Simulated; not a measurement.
**SiH4O (triplet): correlated methods under varied settings at distance Si1–H5 along a hydrogen transfer = 1.959 Å**

What do other methods and options give for SiH4O (triplet) at this geometry, and how long do they take?

Method: the settings change from run to run; program: unnamed code, Gaussian basis.

10 further runs of the same task are left out: 10 that didn't finish.

## Step 1: The system

The geometry derives from fragments relaxed apart (PBE0/def2-TZVP) and kept rigid, so it is no stationary point. A hydrogen atom is moved between rigid fragments.

6 atoms, charge 0, spin multiplicity 3.

Atoms are counted from 1 here; the program's logs count them from 0.

Bond lengths: Si1–H2 1.485 Å, Si1–H3 1.485 Å, Si1–H4 1.485 Å, H5–O6 1.180 Å. Angles: H2–Si1–H3 109.5°, H2–Si1–H4 109.5°, H3–Si1–H4 109.5°.

## Step 2: HF/cc-pVDZ

Input file in.yaml:

```yaml
crystal:
  periodic: [false, false, false]
  atoms:
    - {symbol: Si, position_ang: [-1.053695, 0.000000, 0.000000]}
    - {symbol: H, position_ang: [-1.548567, 1.399708, 0.000000]}
    - {symbol: H, position_ang: [-1.548566, -0.699854, 1.212183]}
    - {symbol: H, position_ang: [-1.548567, -0.699854, -1.212183]}
    - {symbol: H, position_ang: [0.905305, 0.000000, 0.000000]}
    - {symbol: O, position_ang: [2.085305, 0.000000, 0.000000]}
basis:
  gaussian: {orbitals: cc-pVDZ}
magnetization: {spin_polarized: false, initial_magnetization: 2}
hamiltonian: {xc: hf}
output: {orbitals: {seedname: orbitals}}
```

Launch:

```bash
$ dft run in.yaml --threads 1 --pin off --events-out ev --progress --plain --max-ram 2393MiB
```

Log:

```text
Functional definition: HF
  name "HF"
  cite "Fock, Z. Phys. 61, 126 (1930) doi:10.1007/BF01340294"
  parent pbe
  exchange = exact_x
  correlation = 0
482 factors; integrals over basis functions are off by at most 2.0e-3 eV
mean field evaluation 1: about -9956.4724 eV, gradient 1.9e1 eV
mean field evaluation 2: about -9956.4916 eV, gradient 1.9e1 eV
mean field evaluation 4: about -9958.6828 eV, gradient 2.4e0 eV
mean field evaluation 8: about -9958.7166 eV, gradient 4.2e-1 eV
mean field evaluation 16: about -9956.7344 eV, gradient 1.4e1 eV
mean field evaluation 32: about -9958.7185 eV, gradient 7.9e-5 eV
mean field evaluation 64: about -9958.7185 eV, gradient 3.7e-4 eV
mean field evaluation 96: about -9958.7185 eV, gradient 9.0e-4 eV
mean field -9958.71850056 eV, -365.9761546337 hartree, gradient 8.1e-6 eV, S^2 2.000000; 4 other end points of the search recorded, 0 dependent functions left out
reference -9958.71850056 eV, -365.9761546337 hartree; 14, 12 occupied and 38, 40 virtual orbitals, 482 factors
Total energy: -9958.71850056 eV, -365.9761546337 hartree
```

Run time: 0.6 s. Hardware: 1 thread of Arm Neoverse V2, shared host.

## Step 3: MP2 on UHF/cc-pVDZ

Edit in.yaml of step 2 so:

```diff
@@ -11,4 +11,4 @@
   gaussian: {orbitals: cc-pVDZ}
-magnetization: {spin_polarized: false, initial_magnetization: 2}
-hamiltonian: {xc: hf}
-output: {orbitals: {seedname: orbitals}}
+magnetization: {spin_polarized: true, initial_magnetization: 2}
+correlation: {method: mp2, electrons: valence}
+accuracy: high
```

Launched as before.

Log, shortened:

```text
Functional definition: HF
  name "HF"
  cite "Fock, Z. Phys. 61, 126 (1930) doi:10.1007/BF01340294"
  parent pbe
[...]
1101 factors; integrals over basis functions are off by at most 7.4e-9 eV
[...]
mean field -9959.07611243 eV, -365.9892966276 hartree, gradient 1.8e-8 eV, S^2 2.051785; 7 other end points of the search recorded, 0 dependent functions left out
6 core orbitals not correlated: weight in the atoms' cores, before any rotation towards them, 1.000 or more for the frozen orbitals, at most 0.000 for the correlated occupied ones
reference -9959.07611243 eV, -365.9892966276 hartree; 8, 6 occupied and 38, 40 virtual orbitals, 1101 factors
second order -6.77992912 eV of doubles, -0.00000000 eV of singles
Total energy: -9965.85604155 eV, -366.2384544271 hartree
```

It took 3.1 s on 1 thread of Arm Neoverse V2, shared host.

From the report: ⟨S²⟩ of the determinant 2.052 (pure triplet: 2.00).

## Step 4: HF/6-31G*

Edit in.yaml of step 3 so:

```diff
@@ -10,5 +10,6 @@
 basis:
-  gaussian: {orbitals: cc-pVDZ}
-magnetization: {spin_polarized: true, initial_magnetization: 2}
-correlation: {method: mp2, electrons: valence}
-accuracy: high
+  gaussian: {orbitals: "6-31G*", fitting: {mean_field: def2-universal-jkfit}}
+magnetization: {spin_polarized: false, initial_magnetization: 2}
+hamiltonian: {xc: hf}
+scf: {lower_state_search: off}
+output: {orbitals: {seedname: orbitals}}
```

Launched as before.

Log:

```text
Functional definition: HF
  name "HF"
  cite "Fock, Z. Phys. 61, 126 (1930) doi:10.1007/BF01340294"
  parent pbe
  exchange = exact_x
  correlation = 0
these checks for a lower state are left out or cut short: stability, starts, cluster_reference, orbital_swaps, neighbouring_geometries, increment
277 factors; integrals over basis functions are off by at most 8.1e-2 eV
mean field evaluation 1: about -9955.7577 eV, gradient 1.9e1 eV
mean field evaluation 2: about -9957.3462 eV, gradient 1.2e1 eV
mean field evaluation 4: about -9957.8910 eV, gradient 7.7e-1 eV
mean field evaluation 8: about -9957.8977 eV, gradient 8.7e-7 eV
mean field -9957.89773071 eV, -365.9459918982 hartree, gradient 8.7e-7 eV, S^2 2.000000; 0 other end points of the search recorded, 0 dependent functions left out
reference -9957.89773071 eV, -365.9459918982 hartree; 14, 12 occupied and 28, 30 virtual orbitals, 277 factors
Total energy: -9957.89773071 eV, -365.9459918982 hartree
Checks for a lower state left out: stability, starts, cluster_reference, orbital_swaps, neighbouring_geometries, increment
```

Wall time 0.09 s (1 thread of Arm Neoverse V2, shared host).

## Step 5: MP2 on ROHF/def2-SVP

Edit in.yaml of step 4 so:

```diff
@@ -10,6 +10,5 @@
 basis:
-  gaussian: {orbitals: "6-31G*", fitting: {mean_field: def2-universal-jkfit}}
+  gaussian: {orbitals: def2-SVP}
 magnetization: {spin_polarized: false, initial_magnetization: 2}
-hamiltonian: {xc: hf}
-scf: {lower_state_search: off}
-output: {orbitals: {seedname: orbitals}}
+correlation: {method: mp2, electrons: all}
+output: {forces: true}
```

Same command.

Log, shortened:

```text
Functional definition: HF
  name "HF"
  cite "Fock, Z. Phys. 61, 126 (1930) doi:10.1007/BF01340294"
  parent pbe
[...]
506 factors; integrals over basis functions are off by at most 9.7e-4 eV
[...]
mean field -9954.32214660 eV, -365.8145916055 hartree, gradient 4.4e-6 eV, S^2 2.000000; 4 other end points of the search recorded, 0 dependent functions left out
[...]
reference -9954.32214660 eV, -365.8145916055 hartree; 14, 12 occupied and 38, 40 virtual orbitals, 506 factors
second order -7.31202859 eV of doubles, -0.16025882 eV of singles
[...]
Total energy: -9961.79443401 eV, -366.0891931030 hartree
Atom 0 at    -1.053695     0.000000     0.000000 Å, force    -0.415845     0.028529     0.000000 eV/Å
Atom 1 at    -1.548567     1.399708     0.000000 Å, force     0.209280    -0.050011    -0.000000 eV/Å
Atom 2 at    -1.548566    -0.699854     1.212183 Å, force     0.215001     0.013922    -0.038460 eV/Å
Atom 3 at    -1.548567    -0.699854    -1.212183 Å, force     0.215001     0.013922     0.038460 eV/Å
Atom 4 at     0.905305     0.000000     0.000000 Å, force     2.620509    -0.000841    -0.000000 eV/Å
Atom 5 at     2.085305     0.000000     0.000000 Å, force    -2.843945    -0.005521     0.000000 eV/Å
Dipole moment:    -0.456054    -0.000632     0.000000 e Å
```

Run time: 1.7 s. Hardware: 1 thread of Arm Neoverse V2, shared host.

## Step 6: MP2 on ROHF/cc-pVDZ

Edit in.yaml of step 5 so:

```diff
@@ -10,5 +10,5 @@
 basis:
-  gaussian: {orbitals: def2-SVP}
+  gaussian: {orbitals: cc-pVDZ}
 magnetization: {spin_polarized: false, initial_magnetization: 2}
-correlation: {method: mp2, electrons: all}
-output: {forces: true}
+correlation: {method: mp2, electrons: outside_noble_gas}
+scf: {lower_state_search: off}
```

Launched as before.

Log, shortened:

```text
Functional definition: HF
  name "HF"
  cite "Fock, Z. Phys. 61, 126 (1930) doi:10.1007/BF01340294"
  parent pbe
[...]
482 factors; integrals over basis functions are off by at most 2.0e-3 eV
[...]
mean field -9958.71850056 eV, -365.9761546337 hartree, gradient 5.3e-6 eV, S^2 2.000000; 0 other end points of the search recorded, 0 dependent functions left out
6 core orbitals not correlated: weight in the atoms' cores, before any rotation towards them, 1.000 or more for the frozen orbitals, at most 0.000 for the correlated occupied ones
reference -9958.71850056 eV, -365.9761546337 hartree; 8, 6 occupied and 38, 40 virtual orbitals, 482 factors
second order -7.05853129 eV of doubles, -0.15806079 eV of singles
Total energy: -9965.93509264 eV, -366.2413595011 hartree
Checks for a lower state left out: stability, starts, cluster_reference, orbital_swaps, neighbouring_geometries, increment
```

Wall time 0.21 s (1 thread of Arm Neoverse V2, shared host).

## Step 7: CCSDT on UHF/6-31G

Edit in.yaml of step 6 so:

```diff
@@ -10,5 +10,4 @@
 basis:
-  gaussian: {orbitals: cc-pVDZ}
-magnetization: {spin_polarized: false, initial_magnetization: 2}
-correlation: {method: mp2, electrons: outside_noble_gas}
-scf: {lower_state_search: off}
+  gaussian: {orbitals: 6-31G}
+magnetization: {spin_polarized: true, initial_magnetization: 2}
+correlation: {method: ccsdt, electrons: all}
```

The command is unchanged.

Log, shortened:

```text
Functional definition: HF
  name "HF"
  cite "Fock, Z. Phys. 61, 126 (1930) doi:10.1007/BF01340294"
  parent pbe
[...]
606 factors; integrals over basis functions are off by at most 6.5e-8 eV
[...]
mean field -9956.78491288 eV, -365.9050965973 hartree, gradient 2.2e-6 eV, S^2 2.062275; 6 other end points of the search recorded, 0 dependent functions left out
determinant -9956.78491288 eV, -365.9050965973 hartree, with singles and doubles -9961.60227961 eV, -366.0821315589 hartree
determinant -9954.75306931 eV, -365.8304277233 hartree, with singles and doubles -9958.92960690 eV, -365.9839126485 hartree
reference -9956.78491288 eV, -365.9050965973 hartree; 14, 12 occupied and 16, 18 virtual orbitals, 606 factors
second order -3.90018246 eV of doubles, -0.00000000 eV of singles
cycle   1  -4.43168830 eV  change   -5.3e-1 eV  update   7.1e-2
[...]
cycle  17  -4.89222037 eV  change   -1.1e-6 eV  update   7.3e-7
Total energy: -9961.67713326 eV, -366.0848823800 hartree
```

It took 15 s on 1 thread of Arm Neoverse V2, shared host; peak memory 0.32 GiB.

From the report: ⟨S²⟩ of the determinant 2.062 (pure triplet: 2.00); correlation -4.8922 eV; T1 0.014; largest double amplitude 0.04.

## Step 8: CCSD(T)/cc-pVDZ

Edit in.yaml of step 7 so:

```diff
@@ -10,4 +10,6 @@
 basis:
-  gaussian: {orbitals: 6-31G}
+  gaussian: {orbitals: cc-pVDZ}
 magnetization: {spin_polarized: true, initial_magnetization: 2}
-correlation: {method: ccsdt, electrons: all}
+hamiltonian: {xc: {name: r2SCAN}}
+correlation: {method: ccsd_t, electrons: outside_noble_gas}
+scf: {lower_state_search: full}
```

Same command.

Log, shortened:

```text
Functional definition: r2SCAN
  name "r2SCAN"
  cite "Furness, Kaplan, Ning, Perdew & Sun, J. Phys. Chem. Lett. 11, 8208 (2020) doi:10.1021/acs.jpclett.0c02405"
  cite "Furness, Kaplan, Ning, Perdew & Sun, J. Phys. Chem. Lett. 11, 9248 (2020) doi:10.1021/acs.jpclett.0c03077"
  parent r2scan
[...]
482 factors; integrals over basis functions are off by at most 2.0e-3 eV
[...]
mean field -9983.35988194 eV, -366.8817086969 hartree, gradient 1.3e-8 eV, S^2 2.011422; 15 other end points of the search recorded, 0 dependent functions left out
6 core orbitals not correlated: weight in the atoms' cores, before any rotation towards them, 1.000 or more for the frozen orbitals, at most 0.000 for the correlated occupied ones
reference -9958.63304901 eV, -365.9730143471 hartree; 8, 6 occupied and 38, 40 virtual orbitals, 482 factors
second order -7.20674677 eV of doubles, -0.26302165 eV of singles
cycle   1  -8.07052360 eV  change   -6.0e-1 eV  update   6.5e-2
[...]
cycle  10  -8.37452875 eV  change    1.5e-5 eV  update   1.7e-5
perturbative correction -0.16126655 eV, -0.0059264364 hartree
Total energy: -9967.16884430 eV, -366.2866990384 hartree
```

Run time: 43 s. Hardware: 1 thread of Arm Neoverse V2, shared host.

From the report: ⟨S²⟩ of the determinant 2.011 (pure triplet: 2.00); correlation -8.5358 eV; T1 0.014; largest double amplitude 0.05. The orbitals are Kohn-Sham ones, so correlation energy and T1 don't compare with those on Hartree-Fock orbitals.

## Step 9: The runs in one table

Where basis and cores are those of an earlier UCCSDT(Q)/cc-pVDZ run (-9967.2538 eV), and the state is the same kind, the miss against it is given.

| level | correlated | functions | energy (eV) | from UCCSDT(Q) (meV) | time |
| --- | --- | --- | --- | --- | --- |
| HF/cc-pVDZ |  | 52 | -9958.7185 | 8535.3 | 0.6 s |
| MP2 on UHF/cc-pVDZ | valence | 52 | -9965.8560 | 1397.8 | 3.1 s |
| HF/6-31G* |  | 42 | -9957.8977 |  | 0.09 s |
| MP2 on ROHF/def2-SVP | all | 52 | -9961.7944 |  | 1.7 s |
| MP2 on ROHF/cc-pVDZ | outside noble gas | 52 | -9965.9351 | 1318.7 | 0.21 s |
| CCSDT on UHF/6-31G | all | 30 | -9961.6771 |  | 15 s |
| CCSD(T)/cc-pVDZ (on r2SCAN orbitals) | outside noble gas | 52 | -9967.1688 | 85.0 | 43 s |

## Step 10: Outcome

| quantity | value |
| --- | --- |
| runs | 7 |
| quickest | HF/6-31G*, 0.09 s |
| slowest | CCSD(T)/cc-pVDZ (on r2SCAN orbitals), 43 s |

What this shows: Total energies in different bases, with other cores or another treatment of relativity can't be set against each other. CCSD(T)/cc-pVDZ (on r2SCAN orbitals) took 473 times as long as HF/6-31G*; the jobs differ in more than the method. Among the correlated runs with a miss given, it spans +85 to +1398 meV. Hartree-Fock, CASSCF and CASCI lack dynamic correlation by design. Cores frozen from Kohn-Sham orbitals shift the total energy.
